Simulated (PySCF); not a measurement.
**wB97X-V/STO-6G run of HNCO (SMILES N=C=O)**

What is the vertical singlet–triplet gap of HNCO at wB97X-V/STO-6G? The job is set up through a Python script.

The calculation is run with PySCF 2.14.0.

6 further runs of the same task are left out: 6 set aside as unsound or not needed.

**What is known from experiment.**

Double ionization of gaseous HNCO, studied in an effusive jet by photoelectron–photoelectron coincidence at a photon energy of 40.8 eV, sets in at 32.2 ± 0.2 eV and peaks at 32.8 ± 0.3 eV [1]. The peak is reported as the vertical energy, and is therefore the figure to set beside a calculation at the neutral geometry. With the help of a calculation, the band is assigned to the ³A″ ground state of HNCO²⁺, formed by removing one electron each from the 2a″ and 9a′ orbitals [1]. The vertical triple ionization energy is 65 ± 1 eV, derived from spectral onsets in multi-electron coincidence measurements involving C 1s hole and core–valence states [1].

Infrared bands of the monomer isolated in solid argon at 10 K lie at 3511.5 cm⁻¹ (N–H stretch, in a region containing a Fermi resonance doublet), 770.0 cm⁻¹ (HNC bend) and 573.5 cm⁻¹ (NCO bend) [4]. The antisymmetric NCO stretch is at 2259.0 cm⁻¹ [3][4]. For the N–H stretch, anharmonicity places the observed fundamental well below the harmonic frequency, and the argon matrix lowers it by roughly a further 30 cm⁻¹ from the gas-phase position.

A pure HNCO multilayer on gold at 17 K, examined by reflection–absorption infrared spectroscopy, absorbs at 2240 cm⁻¹ (N=C=O asymmetric stretch) and at 3231, 3362 and 3554 cm⁻¹, all three assigned to N–H stretching [2]. These bands belong to the molecular solid and not to the free molecule; hydrogen bonding probably accounts for the two lower N–H positions. The 3554 cm⁻¹ band lies above that of the argon-isolated monomer, which is unusual for a hydrogen-bonded N–H stretch and makes its assignment doubtful.

Sources

[1] "Double and triple ionization of isocyanic acid" (2019, arXiv:1908.11441)
[2] "Hydrogenation at low temperatures does not always lead to saturation: the case of HNCO" (2015, arXiv:1502.03282)
[3] "Structure and IR Spectroscopic Properties of HNCO Complexes with SO2 Isolated in Solid Argon" (2021, doi:10.3390/molecules26216441)
[4] "Experimental FTIR-MI and Theoretical Studies of Isocyanic Acid Aggregates" (2023, doi:10.3390/molecules28031430)

This is context; the session makes no direct comparison.

## 1. The molecule

HNCO has 4 atoms, charge 0, and is taken as a singlet. As SMILES, `N=C=O`. The coordinates come from a PBE0-D4/def2-TZVP relaxation.

Bond lengths: N1–C2 1.208 Å, C2–O3 1.161 Å, N1–H4 1.004 Å. Angles: N1–C2–O3 173.0°, C2–N1–H4 125.4°.

## 2. The energy at wB97X-V/STO-6G

Input file input.xyz:

```xyz
4

N      0.505000    -0.390800    -0.422600
C     -0.462300     0.160800     0.046400
O     -1.461800     0.645200     0.383400
H      1.419000    -0.415200    -0.007200
```

Input file job.py:

```python
from pyscf import gto, dft

mol = gto.M(
    atom='input.xyz',
    spin=0,
    basis='sto-6g',
    charge=0,
    verbose=3,
    max_memory=1860,
)

mf = dft.RKS(mol)
mf.xc = 'wb97x-v'
mf.conv_tol = 1e-10
mf.nlcgrids.level = 1
mf.grids.level = 5
mf.kernel()
if not mf.converged:
    mf = mf.newton().run(mf.mo_coeff, mf.mo_occ)

e_final = mf.e_tot
print('E = %.10f Eh' % e_final)
```

Started as:

```sh
$ OMP_NUM_THREADS=1 python job.py
```

Output:

```text
converged SCF energy = -167.963432632348
E = -167.9634326323 Eh
```

It took 14 s on 1 thread of Arm Neoverse V2, shared host; peak memory 0.18 GiB.

## 3. The triplet

Input file calc.py:

```python
from pyscf import gto, dft

system = gto.Mole()
system.atom = '''
N      0.954312    -0.738505    -0.798598
C     -0.873620     0.303868     0.087683
O     -2.762402     1.219251     0.724521
H      2.681521    -0.784614    -0.013606
'''
system.spin = 2
system.max_memory = 1860
system.basis = 'sto-6g'
system.verbose = 4
system.unit = 'bohr'
system.build()

myscf = dft.UKS(system)
myscf.xc = 'wb97x-v'
myscf.conv_tol = 1e-10
myscf.grids.level = 5
myscf.nlcgrids.level = 1
myscf.kernel()
if not myscf.converged:
    myscf = myscf.newton().run(myscf.mo_coeff, myscf.mo_occ)

energy = myscf.e_tot
print(f'total energy: {energy:.8f} hartree')
```

Started as:

```sh
$ OMP_NUM_THREADS=1 python calc.py
```

Output:

```text
PySCF version 2.14.0

[INPUT] num. atoms = 4
[INPUT] num. electrons = 22
[INPUT] charge = 0
[INPUT] spin (= nelec alpha-beta = 2S) = 2
[INPUT] symmetry False subgroup None
[INPUT] Mole.unit = bohr
[INPUT] Symbol           X                Y                Z      unit          X                Y                Z       unit  Magmom
[INPUT]  1 N      0.505000162507  -0.390800016150  -0.422599862286 AA    0.954312000000  -0.738505000000  -0.798598000000 Bohr   0.0
[INPUT]  2 C     -0.462299795004   0.160800020728   0.046399845385 AA   -0.873620000000   0.303868000000   0.087683000000 Bohr   0.0
[INPUT]  3 O     -1.461800185800   0.645199843591   0.383400002033 AA   -2.762402000000   1.219251000000   0.724521000000 Bohr   0.0
[INPUT]  4 H      1.418999803803  -0.415199848169  -0.007199985132 AA    2.681521000000  -0.784614000000  -0.013606000000 Bohr   0.0

nuclear repulsion = 59.4805911151334
number of shells = 10
number of NR pGTOs = 96
number of NR cGTOs = 16
basis = sto-6g
ecp = {}

******** <class 'pyscf.dft.uks.UKS'> ********
method = UKS
initial guess = minao
damping factor = 0
level_shift factor = 0
DIIS = <class 'pyscf.scf.diis.CDIIS'>
diis_start_cycle = 1
diis_space = 8
diis_damp = 0
SCF conv_tol = 1e-10
SCF conv_tol_grad = None
SCF max_cycles = 50
direct_scf = True
direct_scf_tol = 1e-13
number electrons alpha = 12  beta = 10
XC library pyscf.dft.libxc version 7.0.0
    S. Lehtola, C. Steigemann, M. J.T. Oliveira, and M. A.L. Marques.,  SoftwareX 7, 1–5 (2018)
XC functionals = wb97x-v
    N. Mardirossian and M. Head-Gordon.,  Phys. Chem. Chem. Phys. 16, 9904-9924 (2014)
radial grids:
    Treutler-Ahlrichs [JCP 102, 346 (1995); DOI:10.1063/1.469408] (M4) radial grids

becke partition: Becke, JCP 88, 2547 (1988); DOI:10.1063/1.454033
pruning grids: <function nwchem_prune>
grids dens level: 5
symmetrized grids: False
atomic radii adjust function: <function treutler_atomic_radii_adjust>
** Following is NLC and NLC Grids **
NLC functional = wb97x-v
radial grids:
    Treutler-Ahlrichs [JCP 102, 346 (1995); DOI:10.1063/1.469408] (M4) radial grids

becke partition: Becke, JCP 88, 2547 (1988); DOI:10.1063/1.454033
pruning grids: <function nwchem_prune>
grids dens level: 1
symmetrized grids: False
atomic radii adjust function: <function treutler_atomic_radii_adjust>
small_rho_cutoff = 0
Set gradient conv threshold to 1e-05
tot grids = 151616
tot grids = 17952
init E= -168.664255085688
[... the frontier-level lines of each cycle are left out ...]


cycle= 1 E= -167.651803110945  delta_E= 1.01  |g|= 0.353  |ddm|= 2.41
cycle= 2 E= -167.637764588561  delta_E= 0.014  |g|= 0.442  |ddm|= 0.887
cycle= 3 E= -167.745161250377  delta_E= -0.107  |g|= 0.0347  |ddm|= 0.474
cycle= 4 E= -167.746646102223  delta_E= -0.00148  |g|= 0.0211  |ddm|= 0.0708
cycle= 5 E= -167.747206772062  delta_E= -0.000561  |g|= 0.00777  |ddm|= 0.0396
cycle= 6 E= -167.747433886825  delta_E= -0.000227  |g|= 0.00306  |ddm|= 0.0346
cycle= 7 E= -167.747469193658  delta_E= -3.53e-05  |g|= 0.00117  |ddm|= 0.0136
cycle= 8 E= -167.747476733813  delta_E= -7.54e-06  |g|= 0.000252  |ddm|= 0.0086
cycle= 9 E= -167.74747693987  delta_E= -2.06e-07  |g|= 3.35e-05  |ddm|= 0.00139
cycle= 10 E= -167.747476942075  delta_E= -2.21e-09  |g|= 6.92e-06  |ddm|= 0.000155
cycle= 11 E= -167.747476942167  delta_E= -9.13e-11  |g|= 1.28e-06  |ddm|= 3.01e-05
Extra cycle  E= -167.74747694217  delta_E= -3.41e-12  |g|= 9.05e-07  |ddm|= 4.03e-06
converged SCF energy = -167.74747694217  <S^2> = 2.0265652  2S+1 = 3.0176582
total energy: -167.74747694 hartree
```

Run time: 17 s. Hardware: 1 thread of Arm Neoverse V2, shared host; peak memory 0.19 GiB.

## 4. What came out

Level: wB97X-V/STO-6G.

| quantity | value |
| --- | --- |
| singlet: total energy | -167.96343 Eh |
| singlet: dipole moment | 1.69 D |
| singlet: HOMO energy | -8.16 eV |
| singlet: LUMO energy | 5.56 eV |
| singlet: HOMO–LUMO gap | 13.72 eV |
| triplet: total energy | -167.74748 Eh |
| triplet: dipole moment | 1.55 D |
| triplet: HOMO energy (highest over α and β) | -2.24 eV |
| triplet: LUMO energy (lowest over α and β) | -0.28 eV |
| triplet: ⟨S²⟩ | 2.027 |
| vertical energy of the triplet above the singlet | 5.876 eV |

**Reading.** At this shape the triplet lies 5.88 eV (136 kcal/mol) above the singlet. In a minimal basis such a difference can be off by several eV, whatever the method.
